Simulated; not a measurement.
Problem. CuCl (zinc blende, space group No. 216) is relaxed with the unnamed program at the PBE level (PAW). What lattice parameters of the conventional cell result?

Solution. a = 5.424 Å.

Problem. Is it a metal or does it have a gap at this level?

Solution. A gap of 0.53 eV, direct.

Measured, for comparison: gap (eV) 3.39 [0 K or low temperature; 2 K; as given in arXiv:1206.3780] against 0.53; a (Å) 5.409 [0 K or low temperature; extrapolated to low temperature; as given in arXiv:1206.3780] against 5.424. The calculation is for a static lattice.

Space group F-43m (zinc blende). The cell was relaxed with PBE under the symmetry of its start. The run is not spin-polarised.

Potentials: the later of the program's two PAW sets.
